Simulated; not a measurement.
# Si2Cl+ (triplet): from Hartree-Fock to the top rungs, def2-QZVPP

How much of the correlation energy of Si2Cl+ (triplet) does each wave-function method recover here?

The runs use an electronic-structure code, Gaussian basis; def2-QZVPP, core rule «outside noble gas», up to 15 orbitals frozen.

The runs, in order: UHF; ROHF; CCSD(T) on UHF.

### Step 1. What is computed

The geometry is a PBE0/def2-TZVP stationary point (not a proven minimum) of the parent state, kept for this charge and spin.

3 atoms, charge 1, spin multiplicity 3.

Atoms are counted from 1 here; the program's logs count them from 0.

Bond lengths: Cl1–Si2 2.077 Å, Si2–Si3 2.325 Å. Angles: Cl1–Si2–Si3 112.0°.

In the tables R marks a restricted open-shell determinant and U an unrestricted one; energies count from the table's Hartree-Fock row.

### Step 2. UHF

The input, in.yaml:

```yaml
crystal:
  periodic: [false, false, false]
  atoms:
    - {symbol: Cl, position_ang: [0.000000, -0.369686, 1.635032]}
    - {symbol: Si, position_ang: [0.000000, 0.849888, -0.046560]}
    - {symbol: Si, position_ang: [0.000000, -0.383225, -2.017380]}
basis:
  gaussian: {orbitals: "def2-QZVPP.json"}
total_charge: 1
magnetization: {spin_polarized: true, initial_magnetization: 2}
hamiltonian: {xc: hf}
output: {orbitals: {seedname: orbitals}}
```

The run is started by

```bash
$ dft run in.yaml --threads 1 --pin off --events-out ev --progress --plain --max-ram 2393MiB
```

The program printed:

```text
Functional definition: HF
  name "HF"
  cite "Fock, Z. Phys. 61, 126 (1930) doi:10.1007/BF01340294"
  parent pbe
  exchange = exact_x
  correlation = 0
1240 factors; their error is unknown
mean field evaluation 1: about -28217.4002 eV, gradient 2.0e1 eV
mean field evaluation 2: about -28219.8802 eV, gradient 1.2e1 eV
mean field evaluation 4: about -28220.8128 eV, gradient 1.4e0 eV
mean field evaluation 8: about -28220.9644 eV, gradient 1.9e-1 eV
mean field evaluation 16: about -28221.0841 eV, gradient 1.4e-5 eV
mean field evaluation 32: about -28220.4223 eV, gradient 1.2e0 eV
mean field evaluation 64: about -28220.7304 eV, gradient 1.6e0 eV
mean field evaluation 96: about -28220.7197 eV, gradient 4.9e0 eV
mean field -28221.08412244 eV, -1037.1057125616 hartree, gradient 1.4e-5 eV, S^2 2.189428; 2 other end points of the search recorded, 0 dependent functions left out
reference -28221.08412244 eV, -1037.1057125616 hartree; 23, 21 occupied and 187, 189 virtual orbitals, 1240 factors
Total energy: -28221.08412244 eV, -1037.1057125616 hartree
```

It took 25 s on 1 thread of Intel Xeon 6975P-C, shared host; peak memory 0.73 GiB.

From the report: ⟨S²⟩ of the determinant 2.189 (pure triplet: 2.00).

### Step 3. ROHF

in.yaml, as its differences from that of step 2:

```diff
@@ -9,3 +9,3 @@
 total_charge: 1
-magnetization: {spin_polarized: true, initial_magnetization: 2}
+magnetization: {spin_polarized: false, initial_magnetization: 2}
 hamiltonian: {xc: hf}
```

Launched as before.

The program printed:

```text
Functional definition: HF
  name "HF"
  cite "Fock, Z. Phys. 61, 126 (1930) doi:10.1007/BF01340294"
  parent pbe
  exchange = exact_x
  correlation = 0
1240 factors; their error is unknown
mean field evaluation 1: about -28217.3676 eV, gradient 2.6e1 eV
mean field evaluation 2: about -28218.7614 eV, gradient 2.1e1 eV
mean field evaluation 4: about -28220.5883 eV, gradient 1.3e0 eV
mean field evaluation 8: about -28220.6623 eV, gradient 2.9e-1 eV
mean field evaluation 16: about -28220.7975 eV, gradient 9.9e-2 eV
mean field evaluation 32: about -28220.7664 eV, gradient 5.0e-1 eV
mean field evaluation 64: about -28216.9093 eV, gradient 8.0e0 eV
mean field evaluation 96: about -28220.1606 eV, gradient 5.5e-1 eV
mean field evaluation 128: about -28220.7975 eV, gradient 9.8e-2 eV
mean field -28220.79775234 eV, -1037.0951886546 hartree, gradient 9.0e-6 eV, S^2 2.000000; 5 other end points of the search recorded, 0 dependent functions left out
reference -28220.79775234 eV, -1037.0951886546 hartree; 23, 21 occupied and 187, 189 virtual orbitals, 1240 factors
Total energy: -28220.79775234 eV, -1037.0951886546 hartree
```

Wall time 28 s (1 thread of Intel Xeon 6975P-C, shared host); peak memory 0.71 GiB.

### Step 4. CCSD(T) on UHF

in.yaml, as its differences from that of step 3:

```diff
@@ -9,4 +9,3 @@
 total_charge: 1
-magnetization: {spin_polarized: false, initial_magnetization: 2}
-hamiltonian: {xc: hf}
-output: {orbitals: {seedname: orbitals}}
+magnetization: {spin_polarized: true, initial_magnetization: 2}
+correlation: {method: ccsd_t, electrons: outside_noble_gas}
```

The run is started by

```bash
$ dft run in.yaml --threads 4 --pin off --events-out ev --progress --plain --max-ram 9574MiB
```

The program printed, shortened:

```text
Functional definition: HF
  name "HF"
  cite "Fock, Z. Phys. 61, 126 (1930) doi:10.1007/BF01340294"
  parent pbe
[...]
1246 factors; integrals over basis functions are off by at most 1.1e-3 eV
[...]
mean field -28221.08469516 eV, -1037.1057336089 hartree, gradient 2.5e-6 eV, S^2 2.189428; 14 other end points of the search recorded, 0 dependent functions left out
determinant -28221.08469516 eV, -1037.1057336089 hartree, with singles and doubles -28232.05054267 eV, -1037.5087210720 hartree
determinant -28220.34619995 eV, -1037.0785944104 hartree, with singles and doubles -28231.30664337 eV, -1037.4813832768 hartree
determinant -28219.70530448 eV, -1037.0550419365 hartree, with singles and doubles -28230.74847600 eV, -1037.4608710045 hartree
determinant -28218.75232523 eV, -1037.0200205949 hartree, with singles and doubles -28229.37790068 eV, -1037.4105032902 hartree
determinant -28218.43623347 eV, -1037.0084044368 hartree, with singles and doubles -28228.87780919 eV, -1037.3921252673 hartree
determinant -28217.96258434 eV, -1036.9909981525 hartree, with singles and doubles -28229.10364952 eV, -1037.4004247461 hartree
determinant -28217.78659787 eV, -1036.9845307689 hartree, with singles and doubles -28229.02723177 eV, -1037.3976164456 hartree
15 core orbitals not correlated: weight in the atoms' cores, before any rotation towards them, 1.000 or more for the frozen orbitals, at most 0.000 for the correlated occupied ones
reference -28221.08469516 eV, -1037.1057336089 hartree; 8, 6 occupied and 187, 189 virtual orbitals, 1246 factors
second order -9.62754801 eV of doubles, -0.00000000 eV of singles
cycle   1  -10.73939980 eV  change   -8.1e-1 eV  update   2.9e-2
[...]
cycle  11  -10.78707439 eV  change   -3.2e-6 eV  update   1.4e-5
perturbative correction -0.62982560 eV, -0.0231456640 hartree
Total energy: -28232.50159515 eV, -1037.5252969449 hartree
```

It took 45 s on 4 threads of Intel Xeon 6975P-C, shared host; peak memory 4.3 GiB.

From the report: ⟨S²⟩ of the determinant 2.189 (pure triplet: 2.00); correlation -11.4169 eV; T1 0.042; largest double amplitude 0.08.

### Step 5. The ladder

No level here is safe as a reference; UCCSD(T) serves as a yardstick only. Rows without a time are mean-field rows or come out of runs for another level: lower rungs of the coupled-cluster runs, or the Hartree-Fock search.

Differences are taken before rounding.

| method | energy from the lowest ROHF (kcal/mol) | from UCCSD(T) (kcal/mol) | time |
| --- | --- | --- | --- |
| ROHF | 0.00 | +269.90 |  |
| UHF | -6.62 | +263.28 |  |
| UMP2 | -228.63 | +41.26 |  |
| UCCSD | -255.37 | +14.52 |  |
| UCCSD(T) | -269.90 | 0 | 45 s |

### Step 6. Summary of results

| quantity | value |
| --- | --- |
| UCCSD(T) from the ROHF energy | -11.7038 eV |
| UMP2 from UCCSD(T) | +41.26 kcal/mol |

**Reading.** Warnings: spin contamination.
